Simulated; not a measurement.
# CHB (triplet): trial inputs and their diagnosis at distance B1–C2 = 2.926 Å

3 inputs are run for CHB (triplet) as typed; the log has to tell whether the result can be used and what must change.

The runs use an electronic-structure code, Gaussian basis; the settings change from run to run.

25 further runs of the same task are left out: 2 for a mislabelled method, 1 for a known fault of the program, 18 that didn't finish, 4 set aside as unsound or not needed.

### Step 1. The geometry

The geometry derives from a PBE0/def2-TZVP stationary point (not a proven minimum). One bond is set to the value named and the two fragments are kept rigid.

3 atoms, charge 0, spin multiplicity 3.

Atoms are counted from 1 here; the program's logs count them from 0.

Bond lengths: C2–H3 1.071 Å.

### Step 2. Try 1

File in.yaml:

```yaml
crystal:
  periodic: [false, false, false]
  atoms:
    - {symbol: B, position_ang: [0.000000, 0.000000, 2.307601]}
    - {symbol: C, position_ang: [0.000000, 0.000000, -0.618399]}
    - {symbol: H, position_ang: [0.000000, 0.000000, -1.689201]}
basis:
  gaussian: {orbitals: STO-3G}
magnetization: {spin_polarized: false, initial_magnetization: 2}
correlation: {active_space: {window: {electrons: 4, orbitals: 4}, states: [{multiplicity: 3, irrep: 12, weights: [1]}]}}
```

Launch:

```sh
$ dft run in.yaml --threads 1 --pin off --events-out ev --progress --plain --max-ram 2393MiB
```

Standard output:

```text
Functional definition: HF
  name "HF"
  cite "Fock, Z. Phys. 61, 126 (1930) doi:10.1007/BF01340294"
  parent pbe
  exchange = exact_x
  correlation = 0
160 factors; integrals over basis functions are off by at most 1.6e-8 eV
mean field evaluation 1: about -1679.1915 eV, gradient 1.3e1 eV
mean field evaluation 2: about -1679.2109 eV, gradient 1.3e1 eV
mean field evaluation 4: about -1665.5600 eV, gradient 4.2e1 eV
mean field evaluation 8: about -1681.8755 eV, gradient 8.6e-1 eV
mean field evaluation 16: about -1681.9532 eV, gradient 1.0e0 eV
mean field evaluation 32: about -1684.8306 eV, gradient 2.6e-6 eV
mean field evaluation 64: about -1684.5395 eV, gradient 5.8e0 eV
mean field evaluation 96: about -1684.8082 eV, gradient 3.1e-5 eV
mean field evaluation 128: about -1684.8275 eV, gradient 3.5e-1 eV
mean field evaluation 160: about -1684.5260 eV, gradient 3.1e-2 eV
mean field evaluation 192: about -1680.9819 eV, gradient 7.3e0 eV
mean field -1684.83061686 eV, -61.9163831505 hartree, gradient 2.3e-6 eV, S^2 2.000000; 21 other end points of the search recorded, 0 dependent functions left out
reference -1684.83061686 eV, -61.9163831505 hartree; 7, 5 occupied and 4, 6 virtual orbitals, 160 factors
Error: the irrep 12 is not accepted for these orbitals, which take A1, B1, B2, A2, or 1 to 4
```

It took 0.15 s on 1 thread of Arm Neoverse V2, shared host.

**Diagnosis.** The run stopped with an error. The symmetry label isn't in the molecule's group. To mend it, name an irrep that the log lists.

### Step 3. Try 2

File in.yaml:

```yaml
crystal:
  periodic: [false, false, false]
  atoms:
    - {symbol: B, position_ang: [0.000000, 0.000000, 2.307601]}
    - {symbol: C, position_ang: [0.000000, 0.000000, -0.618399]}
    - {symbol: H, position_ang: [0.000000, 0.000000, -1.689201]}
basis:
  gaussian: {orbitals: 6-31G}
magnetization: {spin_polarized: false, initial_magnetization: 2}
correlation: {method: sc_nevpt2, electrons: valence}
```

Same command.

Standard output:

```text
Error: this correlation method needs an active space: name one as the reference
```

Wall time 0.03 s (1 thread of Arm Neoverse V2, shared host).

What is wrong: The run was refused. This method needs an active space and has none. Cure: add an active_space block.

### Step 4. Try 3

File in.yaml:

```yaml
crystal:
  periodic: [false, false, false]
  atoms:
    - {symbol: B, position_ang: [0.000000, 0.000000, 2.307601]}
    - {symbol: C, position_ang: [0.000000, 0.000000, -0.618399]}
    - {symbol: H, position_ang: [0.000000, 0.000000, -1.689201]}
basis:
  gaussian: {orbitals: cc-pVDZ}
magnetization: {spin_polarized: false, initial_magnetization: 10}
correlation: {method: ccsdt_q, electrons: outside_noble_gas}
```

The command is unchanged.

Standard output:

```text
Functional definition: HF
  name "HF"
  cite "Fock, Z. Phys. 61, 126 (1930) doi:10.1007/BF01340294"
  parent pbe
  exchange = exact_x
  correlation = 0
571 factors; integrals over basis functions are off by at most 1.4e-7 eV
mean field evaluation 1: about -1501.8054 eV, gradient 2.1e1 eV
mean field evaluation 2: about -1501.8123 eV, gradient 2.1e1 eV
mean field evaluation 4: about -1505.5721 eV, gradient 6.7e-1 eV
mean field evaluation 8: about -1505.5739 eV, gradient 2.9e-4 eV
mean field evaluation 16: about -1505.5739 eV, gradient 2.7e-6 eV
a density is far from that of the atoms, so the factors are made again for it
581 factors; integrals over basis functions are off by at most 1.5e-7 eV
mean field evaluation 32: about -1505.5658 eV, gradient 1.3e-1 eV
mean field -1505.57388889 eV, -55.3288199022 hartree, gradient 2.7e-6 eV, S^2 30.000000; 1 other end points of the search recorded, 0 dependent functions left out
reference -1505.57388889 eV, -55.3288199022 hartree; 11, 1 occupied and 22, 32 virtual orbitals, 581 factors
second order -0.98606028 eV of doubles, -0.00072378 eV of singles
cycle   1  -1.19344649 eV  change   -2.1e-1 eV  update   2.9e-2
cycle   2  -1.26649571 eV  change   -7.3e-2 eV  update   9.6e-3
cycle   3  -1.26724497 eV  change   -7.5e-4 eV  update   1.9e-3
cycle   4  -1.26727337 eV  change   -2.8e-5 eV  update   3.7e-4
cycle   5  -1.26719481 eV  change    7.9e-5 eV  update   8.1e-5
cycle   6  -1.26720745 eV  change   -1.3e-5 eV  update   1.5e-5
cycle   7  -1.26721254 eV  change   -5.1e-6 eV  update   3.9e-6
cycle   8  -1.26721198 eV  change    5.6e-7 eV  update   9.8e-7
perturbative correction -0.00003170 eV, -0.0000011649 hartree
Total energy: -1506.84113257 eV, -55.3753902484 hartree
```

Run time: 5.5 s. Hardware: 1 thread of Arm Neoverse V2, shared host.

What is wrong: The run converged, which proves nothing about the input. Far too many unpaired electrons are asked for. Its energy belongs to the state of multiplicity 11, not to the triplet that was meant. Fix: set initial_magnetization to that of the wanted state.

### Step 5. Summary

```csv
try,level,ended,cause,time
1,"CASSCF(4,4)/STO-3G",stopped by an error,the symmetry label isn't in the molecule's group,0.15 s
2,'sc_nevpt2'/6-31G,refused,this method needs an active space and has none,0.03 s
3,CCSDT(Q) on ROHF/cc-pVDZ,converged,far too many unpaired electrons are asked for,5.5 s
```

1 stopped by an error, 1 refused, 1 converged. The input that converges on a wrong geometry or spin is the dangerous one: no error points at it, so geometry and ⟨S²⟩ have to be checked.
